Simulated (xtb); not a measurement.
# C4H6 (1-butyne): GFN2-xTB

Aim: vibrational wavenumbers of C4H6 (1-butyne). 

The results are computed with xtb 6.7.1 later snapshot.

1 further run of the same task is left out (set aside as unsound or not needed).

**What was measured.**

From NIST CCCBDB, for the gas: dipole moment 0.78 D; mean polarisability 50.01 bohr³.

The runs below are set against these values where they give the same quantity.

## (1) Starting point

C4H6 has 10 atoms, charge 0, and is taken as a singlet. As SMILES, `C#CCC`. Geometry: optimised at GFN2-xTB.

Bond lengths: C1–C2 1.196 Å, C2–C3 1.449 Å, C3–C4 1.529 Å, C1–H5 1.049 Å, C3–H6 1.094 Å, C3–H7 1.094 Å, C4–H8 1.088 Å, C4–H9 1.088 Å, C4–H10 1.088 Å. Some angles: C1–C2–C3 178.8°, C2–C3–C4 111.2°, C2–C1–H5 179.5°, C2–C3–H6 108.8°, C2–C3–H7 108.8°, C4–C3–H6 109.9°, C4–C3–H7 109.9°, C3–C4–H8 110.2°, C3–C4–H9 110.4°, C3–C4–H10 110.4°.

## (2) Vibrational wavenumbers at GFN2-xTB

start.xyz

```xyz
10

C     -0.715088     1.662378    -1.365725
C     -0.053250     0.879839    -0.748530
C      0.723016    -0.080228     0.010501
C     -0.180704    -0.980276     0.853746
H     -1.287774     2.352077    -1.910128
H      1.309983    -0.687843    -0.684970
H      1.418198     0.462131     0.658541
H      0.418228    -1.693514     1.416013
H     -0.762418    -0.384806     1.554067
H     -0.870191    -1.529759     0.216485
```

The run is started by

```bash
$ xtb start.xyz -u 0 --hess --raman --ptb | tee out.txt
```

What it wrote:

```text
* xtb version 6.7.1
[...]
          :  # basis functions                  22          :
[...]
          :  # electrons                        22          :
[...]
          :  Hamiltonian                  GFN2-xTB          :
[...]
          :  net charge                          0          :
          :  unpaired electrons                  0          :
[...]
   *** convergence criteria satisfied after 10 iterations ***
[...]
         ::                     SUMMARY                     ::
         :::::::::::::::::::::::::::::::::::::::::::::::::::::
         :: total energy             -11.546229233301 Eh    ::
         :: gradient norm              0.000123310605 Eh/a0 ::
         :: HOMO-LUMO gap              6.917019010092 eV    ::
         ::.................................................::
         :: SCC energy               -11.803572370348 Eh    ::
         :: -> isotropic ES            0.003061037152 Eh    ::
         :: -> anisotropic ES          0.001667408738 Eh    ::
         :: -> anisotropic XC          0.012899388395 Eh    ::
         :: -> dispersion             -0.004152572791 Eh    ::
         :: repulsion energy           0.257343137047 Eh    ::
         :: add. restraining           0.000000000000 Eh    ::
         :: total charge              -0.000000000000 e     ::
         :::::::::::::::::::::::::::::::::::::::::::::::::::::
[...]
        11        2.0000           -0.3981501             -10.8342 (HOMO)
        12                         -0.1439544              -3.9172 (LUMO)
[...]
     #   Z          covCN         q      C6AA      α(0)
     1   6          1.909    -0.116    34.344     9.464
     2   6          1.967    -0.027    31.777     9.103
     3   6          3.802    -0.033    21.168     6.550
     4   6          3.756    -0.095    22.374     6.744
     5   1          0.928     0.069     2.098     2.265
     6   1          0.924     0.047     2.354     2.400
     7   1          0.924     0.047     2.354     2.400
     8   1          0.925     0.033     2.541     2.493
     9   1          0.925     0.037     2.483     2.464
    10   1          0.925     0.037     2.483     2.464
[...]
     #   Z sym  total        # sym  WBO       # sym  WBO       # sym  WBO
 ---------------------------------------------------------------------------
     1   6      3.975 --     2      2.898     5      0.972
     2   6      3.978 --     1      2.898     3      1.052
     3   6      3.998 --     2      1.052     4      0.999     7      0.957
                             6      0.957
     4   6      3.996 --     3      0.999    10      0.989     9      0.989
                             8      0.987
     5   1      0.995 --     1      0.972
     6   1      0.998 --     3      0.957
     7   1      0.998 --     3      0.957
     8   1      0.999 --     4      0.987
     9   1      0.999 --     4      0.989
    10   1      0.999 --     4      0.989
 ---------------------------------------------------------------------------
[...]
molecular dipole:
                 x           y           z       tot (Debye)
 q only:        0.134      -0.184       0.146
   full:        0.135      -0.186       0.148       0.696
molecular quadrupole (traceless):
[...]
 projected vibrational frequencies (cm⁻¹)
eigval :       -0.00    -0.00    -0.00     0.00     0.00     0.00
eigval :      183.69   195.02   311.44   455.21   640.69   664.96
eigval :      816.35   899.44  1073.87  1082.61  1083.36  1230.55
eigval :     1316.24  1409.70  1454.61  1496.22  1503.54  2297.33
eigval :     2941.22  2956.28  3032.43  3036.40  3041.51  3397.80
 reduced masses (amu)
    1:      5.40    2:      2.60    3:      4.05    4:      4.08    5:      5.22    6:      2.42
    7:      3.59    8:      1.20    9:      2.97   10:      4.46   11:      1.13   12:      1.17
[...]
         ::                  THERMODYNAMIC                  ::
         :::::::::::::::::::::::::::::::::::::::::::::::::::::
         :: total free energy         -11.490076618252 Eh   ::
         ::.................................................::
         :: total energy              -11.546229233307 Eh   ::
         :: zero point energy           0.083199747910 Eh   ::
         :: G(RRHO) w/o ZPVE           -0.027047132855 Eh   ::
         :: G(RRHO) contrib.            0.056152615055 Eh   ::
         :::::::::::::::::::::::::::::::::::::::::::::::::::::
[...]
          | TOTAL ENERGY              -11.546229233307 Eh   |
          | TOTAL ENTHALPY            -11.456908227623 Eh   |
          | TOTAL FREE ENERGY         -11.490076618252 Eh   |
          | GRADIENT NORM               0.000123407825 Eh/α |
[...]
```

Standard error:

```text
normal termination of xtb
```

It took 2.9 s on 1 thread of Arm Neoverse N1, shared host.

## (3) Summary of results

Level: GFN2-xTB.

| quantity | value |
| --- | --- |
| total energy | -11.54623 Eh |
| dipole moment | 0.70 D |
| HOMO energy | -10.83 eV |
| LUMO energy | -3.92 eV |
| HOMO–LUMO gap | 6.92 eV |
| dispersion energy | -10.90 kJ/mol |
| mean polarisability (D4 model) | 46.3 bohr³ |
| lowest harmonic wavenumber | 184 cm⁻¹ |
| highest harmonic wavenumber | 3398 cm⁻¹ |
| zero-point energy | 218.4 kJ/mol |

**Reading.** All 24 modes are real, so the shape is a minimum at this level. Mulliken charges run from -0.12 on C1 to +0.07 on H5. Experiment gives 0.78 D for the dipole moment (NIST CCCBDB), so the computed value is 0.08 D (11 %) too low. The measured mean polarisability is 50.0 bohr³ (NIST CCCBDB); the computed value is 3.7 bohr³ (7 %) too low.
